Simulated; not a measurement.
# BSiO+ (triplet): inputs that go wrong

3 inputs are run for BSiO+ (triplet) as typed; the log has to tell whether the result can be used and what must change.

Computed with an electronic-structure code, Gaussian basis. Level: the settings change from run to run.

29 further runs of the same task are left out: 6 for a known fault of the program, 8 that didn't finish, 15 set aside as unsound or not needed.

## (1) What is computed

The geometry is a PBE0/def2-TZVP stationary point (not a proven minimum) of the parent state, kept for this charge and spin.

3 atoms, charge 1, spin multiplicity 3.

Atoms are counted from 1 here; the program's logs count them from 0.

Bond lengths: B1–O2 1.292 Å, O2–Si3 1.680 Å. Angles: B1–O2–Si3 180.0°.

## (2) Attempt 1

File in.yaml:

```yaml
crystal:
  periodic: [false, false, false]
  atoms:
    - {symbol: B, position_ang: [0.000000, 0.000000, -1.421400]}
    - {symbol: O, position_ang: [0.000000, 0.000000, -0.129200]}
    - {symbol: Si, position_ang: [0.000000, 0.000000, 1.550600]}
basis:
  gaussian: {orbitals: def2-mTZVP}
total_charge: 1
magnetization: {spin_polarized: false, initial_magnetization: 2}
correlation: {active_space: {window: {electrons: 4, orbitals: 4}, states: [{multiplicity: 3, weights: []}]}}
scf: {omitted_lower_state_checks: [cluster_reference]}
```

Run with:

```console
dft run in.yaml --threads 1 --pin off --events-out ev --progress --plain --max-ram 2393MiB
```

What it wrote:

```text
Error: set 0 has no weights, but each of its states needs one positive weight
```

It took 0.03 s on 1 thread of Arm Neoverse V2, shared host.

**Diagnosis.** The run was refused. The list of states asked for (weights, spin or count) can't be met. Fix: mend what the message names.

## (3) Attempt 2

File in.yaml:

```yaml
crystal:
  periodic: [false, false, false]
  atoms:
    - {symbol: B, position_ang: [0.300000, 0.000000, -0.129200]}
    - {symbol: O, position_ang: [0.000000, 0.000000, -0.129200]}
    - {symbol: Si, position_ang: [0.000000, 0.000000, 1.550600]}
basis:
  gaussian: {orbitals: STO-3G}
total_charge: 1
magnetization: {spin_polarized: false, initial_magnetization: 2}
correlation: {method: sc_nevpt2, electrons: outside_noble_gas, active_space: {window: {electrons: 2, orbitals: 4}, states: [{multiplicity: 3, weights: [1, 1]}], root: 1}}
```

Same command.

What it wrote:

```text
Functional definition: HF
  name "HF"
  cite "Fock, Z. Phys. 61, 126 (1930) doi:10.1007/BF01340294"
  parent pbe
  exchange = exact_x
  correlation = 0
336 factors; integrals over basis functions are off by at most 5.4e-8 eV
mean field evaluation 1: about -9917.6132 eV, gradient 3.5e1 eV
mean field evaluation 2: about -9917.7862 eV, gradient 3.5e1 eV
mean field evaluation 4: about -9919.4570 eV, gradient 1.1e0 eV
mean field evaluation 8: about -9919.4653 eV, gradient 2.5e-3 eV
mean field -9919.46534852 eV, -364.5336279030 hartree, gradient 8.6e-6 eV, S^2 2.000000; 0 other end points of the search recorded, 0 dependent functions left out
reference -9919.46534852 eV, -364.5336279030 hartree; 14, 12 occupied and 5, 7 virtual orbitals, 336 factors
state -9919.45853980 eV, -364.5333776870 hartree
state -9917.41134641 eV, -364.4581447178 hartree
state -9919.45853980 eV, -364.5333776870 hartree; corrected -9920.52135609 eV, -364.5724354653 hartree
state -9917.41134641 eV, -364.4581447178 hartree; corrected -9918.47912585 eV, -364.4973848884 hartree
Total energy: -9918.47912585 eV, -364.4973848884 hartree
```

Wall time 0.18 s (1 thread of Arm Neoverse V2, shared host).

**Diagnosis.** The run converged, which proves nothing about the input. One atom lies on top of another. The shortest distance is 0.30 Å, against 1.29 Å in the geometry of step 1. Its energy belongs to another geometry. Fix: restore its position.

## (4) Attempt 3

File in.yaml:

```yaml
crystal:
  periodic: [false, false, false]
  atoms:
    - {symbol: B, position_ang: [0.000000, 0.000000, -1.421400]}
    - {symbol: O, position_ang: [0.000000, 0.000000, -0.129200]}
    - {symbol: Si, position_ang: [0.000000, 0.000000, 1.550600]}
basis:
  gaussian: {orbitals: cc-pVDZ, point_charges: [{charge: -0.50, position_ang: [4.807, 0.973, -0.004]}]}
total_charge: 1
magnetization: {spin_polarized: false, initial_magnetization: 2}
correlation: {method: fic_mrcisd_q, electrons: valence}
accuracy: high
scf: {lower_state_search: off}
```

The command is unchanged.

What it wrote:

```text
Error: this correlation method needs an active space: name one as the reference
```

Wall time 0.03 s (1 thread of Arm Neoverse V2, shared host).

Diagnosis: The run was refused. This method needs an active space and has none. Cure: add an active_space block.

## (5) Summary

```
attempt                   level      ended                                                               cause    time
      1  CASSCF(4,4)/def2-mTZVP    refused  the list of states asked for (weights, spin or count) can't be met  0.03 s
      2      NEVPT2(2,4)/STO-3G  converged                                     one atom lies on top of another  0.18 s
      3  'fic_mrcisd_q'/cc-pVDZ    refused                      this method needs an active space and has none  0.03 s
```

2 refused, 1 converged. The input that converges on a wrong geometry or spin is the dangerous one: no error points at it, so geometry and ⟨S²⟩ have to be checked.
